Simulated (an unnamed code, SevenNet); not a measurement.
**How well does each level of theory give the enthalpy of formation of zinc-blende AlP?**

Reference value: -0.852 ± 0.01 eV/atom (measured, 298 K, copied from a table, unchecked, not corrected to a static lattice; as tabulated in Wang et al. (2021), doi:10.1038/s41598-021-94550-5).

```tsv
level (code)	value (eV/atom)
SevenNet-0 (SevenNet)	…
SevenNet-l3i5 (SevenNet)	-0.645
LDA (unnamed code)	…
PBE (unnamed code)	-0.633
PBEsol (unnamed code)	…
PBE-D3(BJ) (unnamed code)	-0.583
PBE-D4 (unnamed code)	-0.587
rVV10 (unnamed code)	-0.682
HSE06 (unnamed code)	-0.733
PBE0 (unnamed code)	-0.750
```

Q: What belongs in the gaps?

A: 
- SevenNet-0 (SevenNet), value (eV/atom): -0.653
- LDA (unnamed code), value (eV/atom): -0.603
- PBEsol (unnamed code), value (eV/atom): -0.575

Differences against the reference: SevenNet-0 +0.199 eV/atom, SevenNet-l3i5 +0.207 eV/atom, LDA +0.249 eV/atom, PBE +0.219 eV/atom, PBEsol +0.277 eV/atom, PBE-D3(BJ) +0.269 eV/atom, PBE-D4 +0.265 eV/atom, rVV10 +0.170 eV/atom, HSE06 +0.119 eV/atom, PBE0 +0.102 eV/atom.

Leaving aside SevenNet-0, SevenNet-l3i5, which can be fitted to such values or carry a doubt: Of these levels PBE0 (+0.102 eV/atom) comes nearest. Farthest off: PBEsol (+0.277 eV/atom), PBE-D3(BJ) (+0.269 eV/atom). Within 0.3 eV/atom: LDA, PBE, PBEsol, PBE-D3(BJ), PBE-D4, rVV10, HSE06, PBE0. All 8 levels lie above the reference.

The measured value isn't corrected to a static lattice, so vibrations enter the comparison.  SevenNet-0, SevenNet-l3i5, LDA, PBE, PBEsol, PBE-D3(BJ), PBE-D4, rVV10, HSE06, PBE0: phosphorus is taken as black P, while thermochemical tables mostly take white P, which is less stable. This makes the calculated values less negative than tabulated ones, so part of each difference may come from the reference phase and not from the level, and the order of nearness could change on a common reference. HSE06, PBE0: hybrids on metals are sensitive to the k mesh and can open a false gap. Values are at the level's own relaxed cell; PBE0 at the PBEsol cell. The unnamed code's density-functional and Hartree–Fock values are scalar-relativistic unless marked +SOC, with PAW data made under PBE.

Machine-learned potentials (SevenNet-0, SevenNet-l3i5) are trained on DFT data, which may include these solids.

Differences are worked out from the printed values.
